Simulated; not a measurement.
# Chalcopyrite AgAlS₂

The numbers are results of BLYP (PAW), not measurements.

Settings: plane-wave cutoff 520 eV, 8×8×8 k mesh, Fermi–Dirac smearing 0.01 eV, no spin polarisation, scalar-relativistic PAW data made under PBE.

Cell: measured lattice: a = 5.720 Å, b = 5.720 Å, c = 10.130 Å, α = 90.00°, β = 90.00°, γ = 90.00°.

| Property | Result |
|---|---|
| band gap | 2.01 eV |

Measured, for comparison: band gap 3.6 eV (temperature not stated, no zero-point or thermal correction, direct or pseudo-direct at Γ; as tabulated in Ghosh et al. (2024), arXiv:2401.16805).

Note: cell and atoms aren't relaxed at this level (largest force component 0.42 eV/Å, pressure 6.3 GPa).

Spin–orbit coupling is not included.

Computed values are for the static lattice.

Computing time: very roughly 80 core-seconds.
